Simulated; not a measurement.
BaZrO₃ (cubic perovskite, Pm-3m), PBEsol (plane waves, PAW), all energies at zero smearing, with the estimated change up to a 700 eV cutoff added, with one set of potentials and settings (totals compare only within such a set). Cell of 5 atoms (1 Ba, 1 Zr, 3 O): -11683.014 eV.

```csv
element,reference phase,E (eV/atom)
Ba,"Im-3m, 1 atoms in the cell",-5862.6098
Zr,"P6/mmm, 3 atoms in the cell",-4128.6456
O,"C2/m, 4 atoms in the cell, spin-polarised",-558.3554
```

Formation energy per atom, worked out: (-11683.014 − 1×(-5862.6098) − 1×(-4128.6456) − 3×(-558.3554))/5 = -3.338 eV/atom (-322 kJ per mol of atoms), at 0 K, without zero-point energy or fitted corrections.

Measured, for comparison: ΔH_f (eV/atom) -3.69 [room temperature; 298 K; as given in arXiv:1811.08952] against -3.34. The calculation is for a static lattice.

The cell was relaxed with PBEsol under the symmetry of its start. The run is not spin-polarised. The references are the lowest solids computed at this level, not always the standard phases (solids in place of the gases). Scalar-relativistic: spin–orbit coupling is off unless named, which matters more the heavier the elements.

Potentials: the later of the program's two PAW sets.
